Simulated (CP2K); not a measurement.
# C4H4O (furan): BLYP-D3(BJ)/DZVP-MOLOPT-SR-GTH (core potential)

Aim: the energy change on altering one bond length of C4H4O (furan) at BLYP-D3(BJ)/DZVP-MOLOPT-SR-GTH (core potential), from 2 runs. 

The calculation is run with CP2K 2026.2.

**What was measured.**

From NIST CCCBDB, for the gas: dipole moment 0.66 D.

How close the calculation comes is told below.

### Step 1. The system as given

C4H4O has 9 atoms, charge 0, and is taken as a singlet. SMILES: `c1ccoc1`. The shape is that of a PBE0-D4/def2-TZVP optimisation.

Bond lengths: C1–C2 1.427 Å, C2–C3 1.353 Å, C3–O4 1.351 Å, C1–C5 1.353 Å, O4–C5 1.351 Å, C1–H6 1.078 Å, C2–H7 1.078 Å, C3–H8 1.077 Å, C5–H9 1.077 Å. Some angles: C1–C2–C3 106.0°, C2–C1–C5 106.0°, C2–C3–O4 110.5°, C3–O4–C5 107.0°, C1–C5–O4 110.5°, C1–C2–H7 127.6°, C3–C2–H7 126.5°, C2–C1–H6 127.6°, C5–C1–H6 126.5°, C2–C3–H8 133.4°.

### Step 2. A single-point energy at BLYP-D3(BJ)/DZVP-MOLOPT-SR-GTH (core potential)

Input file molecule.xyz:

```xyz
9

C      0.281100     0.977400    -0.084000
C      0.817600    -0.248800    -0.579600
C     -0.000500    -1.224800    -0.122600
O     -1.001000    -0.697400     0.616400
C     -0.817300     0.641100     0.630900
H      0.663600     1.973100    -0.240900
H      1.694300    -0.382300    -1.192800
H     -0.006600    -2.296600    -0.230700
H     -1.542600     1.212000     1.186300
```

Input file job.inp:

```
&FORCE_EVAL
   METHOD QUICKSTEP
   &DFT
      BASIS_SET_FILE_NAME BASIS_MOLOPT
      POTENTIAL_FILE_NAME GTH_POTENTIALS
      &QS
         METHOD GPW
         EPS_DEFAULT 1.0E-10
      &END QS
      &MGRID
         CUTOFF 400
         REL_CUTOFF 50
         NGRIDS 4
      &END MGRID
      &POISSON
         PERIODIC NONE
         POISSON_SOLVER MULTIPOLE
      &END POISSON
      &SCF
         SCF_GUESS ATOMIC
         EPS_SCF 1.0E-06
         MAX_SCF 100
         ADDED_MOS 5
         &DIAGONALIZATION
            ALGORITHM STANDARD
         &END DIAGONALIZATION
         &MIXING
            METHOD DIRECT_P_MIXING
            ALPHA 0.4
         &END MIXING
      &END SCF
      &XC
         &XC_FUNCTIONAL BLYP
         &END XC_FUNCTIONAL
         &VDW_POTENTIAL
            POTENTIAL_TYPE PAIR_POTENTIAL
            &PAIR_POTENTIAL
               TYPE DFTD3(BJ)
               PARAMETER_FILE_NAME dftd3.dat
               REFERENCE_FUNCTIONAL BLYP
               R_CUTOFF 15
            &END PAIR_POTENTIAL
         &END VDW_POTENTIAL
      &END XC
      &PRINT
         &MOMENTS
            PERIODIC F
            REFERENCE COM
            MAX_MOMENT 1
         &END MOMENTS
         &MO ON
            ENERGIES T
            OCCUPATION_NUMBERS T
            NDIGITS 6
            &EACH
               QS_SCF 0
            &END EACH
            ADD_LAST NUMERIC
         &END MO
         &HIRSHFELD OFF
         &END HIRSHFELD
      &END PRINT
   &END DFT
   &SUBSYS
      &CELL
         ABC 10.2 11.3 9.4
         PERIODIC NONE
      &END CELL
      &TOPOLOGY
         COORD_FILE_NAME molecule.xyz
         COORD_FILE_FORMAT XYZ
         &CENTER_COORDINATES
         &END CENTER_COORDINATES
      &END TOPOLOGY
      &KIND C
         BASIS_SET DZVP-MOLOPT-SR-GTH-q4
         POTENTIAL GTH-BLYP-q4
      &END KIND
      &KIND O
         BASIS_SET DZVP-MOLOPT-SR-GTH-q6
         POTENTIAL GTH-BLYP-q6
      &END KIND
      &KIND H
         BASIS_SET DZVP-MOLOPT-SR-GTH-q1
         POTENTIAL GTH-BLYP-q1
      &END KIND
   &END SUBSYS
&END FORCE_EVAL

&GLOBAL
   PROJECT job
   RUN_TYPE ENERGY
   PRINT_LEVEL MEDIUM
&END GLOBAL
```

Started as:

```sh
$ OMP_NUM_THREADS=1 cp2k.psmp job.inp > job.out
```

Output:

```text
CP2K| version string:                                       CP2K version 2026.2
[...]
 GLOBAL| Method name                                                        CP2K
[...]
 GLOBAL| Run type                                                         ENERGY
[...]
 DFT| Spin restricted Kohn-Sham (RKS) calculation                            RKS
 DFT| Multiplicity                                                             1
[...]
 DFT| Charge                                                                   0
[...]
 FUNCTIONAL| BECKE88:
 FUNCTIONAL| LYP:
[...]
 QS| Method:                                                                 GPW
[...]
 QS| Density cutoff [a.u.]:                                                200.0
[...]
 QS| Relative density cutoff [a.u.]:                                        25.0
[...]
                             - Atoms:                                          9
[...]
                             - Spherical basis functions:                     85
[...]
 Number of electrons:                                                         26
[...]
     1 P_Mix/Diag. 0.40E+00    1.0     0.89742997       -40.3406325158 -4.03E+01
[...]
    15 DIIS/Diag.  0.18E-06    1.1     0.00000021       -41.0165162432 -2.01E-12
  *** SCF run converged in    15 steps ***
[...]
  Overlap energy of the core charge distribution:               0.00000292939374
  Self energy of the core charge distribution:               -100.76552036297555
  Core Hamiltonian energy:                                     30.88955238884679
  Hartree energy:                                              40.68167612450173
  Exchange-correlation energy:                                -11.80863494595752
  Dispersion energy:                                           -0.01359237704853
  Total energy:                                               -41.01651624323932
[...]
                     Mulliken Population Analysis
 #  Atom  Element  Kind  Atomic population                           Net charge
       1     C        1          4.076199                             -0.076199
       2     C        1          4.075864                             -0.075864
       3     C        1          3.940679                              0.059321
       4     O        2          6.140895                             -0.140895
       5     C        1          3.940407                              0.059593
       6     H        3          0.958499                              0.041501
       7     H        3          0.958200                              0.041800
       8     H        3          0.954685                              0.045315
       9     H        3          0.954571                              0.045429
 # Total charge                             26.000000                 -0.000000
[...]
  Dipole moment [Debye]
    X=  0.4558980E+00 Y=  0.3088478E+00 Z= -0.2784304E+00  Total=      0.6170522
 ENERGY| Total FORCE_EVAL ( QS ) energy [hartree]            -41.016516243239316
[...]
```

Wall time 18 s (1 thread of Arm Neoverse V1, shared host); peak memory 0.85 GiB.

### Step 3. The distorted shape, same level

Input file job.inp:

```
&GLOBAL
  PROJECT job
  RUN_TYPE ENERGY
  PRINT_LEVEL MEDIUM
&END

&FORCE_EVAL
  METHOD Quickstep
  &DFT
    BASIS_SET_FILE_NAME BASIS_MOLOPT
    POTENTIAL_FILE_NAME GTH_POTENTIALS
    ! Quickstep
    &QS
      METHOD GPW
      EPS_DEFAULT 1.0E-10
    &END
    ! real-space grids
    &MGRID
      CUTOFF 400
      REL_CUTOFF 50
      NGRIDS 4
    &END
    &POISSON
      PERIODIC NONE
      POISSON_SOLVER MULTIPOLE
    &END
    &SCF
      SCF_GUESS ATOMIC
      EPS_SCF 1.0E-06
      MAX_SCF 80
      ADDED_MOS 10
      &DIAGONALIZATION
        ALGORITHM STANDARD
      &END
      &MIXING
        METHOD PULAY_MIXING
        ALPHA 0.2
        NBUFFER 8
      &END
    &END
    ! exchange and correlation
    &XC
      &XC_FUNCTIONAL BLYP
      &END
      &VDW_POTENTIAL
        POTENTIAL_TYPE PAIR_POTENTIAL
        &PAIR_POTENTIAL
          TYPE DFTD3(BJ)
          PARAMETER_FILE_NAME dftd3.dat
          REFERENCE_FUNCTIONAL BLYP
          R_CUTOFF 15
        &END
      &END
    &END
    &PRINT
      &MOMENTS
        PERIODIC F
        REFERENCE COM
        MAX_MOMENT 1
      &END
      &MO ON
        ENERGIES T
        OCCUPATION_NUMBERS T
        NDIGITS 6
        &EACH
          QS_SCF 0
        &END
        ADD_LAST NUMERIC
      &END
      &HIRSHFELD OFF
      &END
    &END
  &END
  &SUBSYS
    &CELL
      ABC 10.6 11.3 9.7
      PERIODIC NONE
    &END
    &COORD
      SCALED T
      C    0.53647038   0.60080973   0.47735995
      C    0.58708358   0.49229646   0.42626716
      C    0.50990434   0.40592478   0.47338057
      O    0.41551755   0.45259735   0.54956613
      C    0.43284774   0.57104867   0.55106098
      H    0.57255528   0.68892478   0.46118469
      H    0.66979113   0.48048230   0.36305067
      H    0.50932887   0.31107522   0.46223624
      H    0.33020887   0.64683336   0.63694933
    &END
    &KIND C
      BASIS_SET DZVP-MOLOPT-SR-GTH-q4
      POTENTIAL GTH-BLYP-q4
    &END
    &KIND O
      BASIS_SET DZVP-MOLOPT-SR-GTH-q6
      POTENTIAL GTH-BLYP-q6
    &END
    &KIND H
      BASIS_SET DZVP-MOLOPT-SR-GTH-q1
      POTENTIAL GTH-BLYP-q1
    &END
  &END
&END
```

Started as:

```sh
$ OMP_NUM_THREADS=1 cp2k.psmp -i job.inp -o job.out
```

Output, shortened:

```text
CP2K| version string:                                       CP2K version 2026.2
[...]
 GLOBAL| Method name                                                        CP2K
[...]
 GLOBAL| Run type                                                         ENERGY
[...]
 DFT| Spin restricted Kohn-Sham (RKS) calculation                            RKS
 DFT| Multiplicity                                                             1
[...]
 DFT| Charge                                                                   0
[...]
 FUNCTIONAL| BECKE88:
 FUNCTIONAL| LYP:
[...]
 QS| Method:                                                                 GPW
[...]
 QS| Density cutoff [a.u.]:                                                200.0
[...]
 QS| Relative density cutoff [a.u.]:                                        25.0
[...]
                             - Atoms:                                          9
[...]
                             - Spherical basis functions:                     85
[...]
 Number of electrons:                                                         26
[...]
     1 NoMix/Diag. 0.20E+00    1.0     0.89335159       -40.2556567661 -4.03E+01
[...]
    23 Pulay/Diag. 0.20E+00    1.2     0.00000097       -40.9322494158  2.41E-08
  *** SCF run converged in    23 steps ***
[...]
  Overlap energy of the core charge distribution:               0.00000249939841
  Self energy of the core charge distribution:               -100.76552036297555
  Core Hamiltonian energy:                                     30.61293624443736
  Hartree energy:                                              40.92896970546725
  Exchange-correlation energy:                                -11.69443515565750
  Dispersion energy:                                           -0.01420234647175
  Total energy:                                               -40.93224941580178
[...]
                     Mulliken Population Analysis
 #  Atom  Element  Kind  Atomic population                           Net charge
       1     C        1          4.089115                             -0.089115
       2     C        1          4.074538                             -0.074538
       3     C        1          3.940527                              0.059473
[...]
  Dipole moment [Debye]
    X=  0.2987320E+00 Y=  0.4078764E+00 Z= -0.1604260E+00  Total=      0.5304153
 ENERGY| Total FORCE_EVAL ( QS ) energy [hartree]            -40.932249415801785
[...]
```

Run time: 29 s. Hardware: 1 thread of Arm Neoverse V1, shared host; peak memory 1.4 GiB.

### Step 4. Outcome

Level: BLYP-D3(BJ)/DZVP-MOLOPT-SR-GTH (core potential).

| quantity | value |
| --- | --- |
| first shape: total energy | -41.01652 Eh |
| first shape: dipole moment | 0.62 D |
| first shape: HOMO energy | -5.32 eV |
| first shape: LUMO energy | -0.34 eV |
| first shape: HOMO–LUMO gap | 4.98 eV |
| first shape: dispersion energy | -35.69 kJ/mol |
| distorted shape: total energy | -40.93225 Eh |
| distorted shape: dipole moment | 0.53 D |
| distorted shape: HOMO energy | -5.26 eV |
| distorted shape: LUMO energy | -0.52 eV |
| distorted shape: HOMO–LUMO gap | 4.74 eV |
| distorted shape: dispersion energy | -37.29 kJ/mol |
| energy change with the C5–H9 bond stretched from 1.077 to 1.616 Å | 2.293 eV |

With the C5–H9 bond stretched from 1.077 to 1.616 Å the energy rises by 2.29 eV (53 kcal/mol). The first shape isn't relaxed at this level, so the change isn't measured from a minimum. The measured dipole moment is 0.66 D (NIST CCCBDB); the computed value is 0.04 D (7 %) too low.
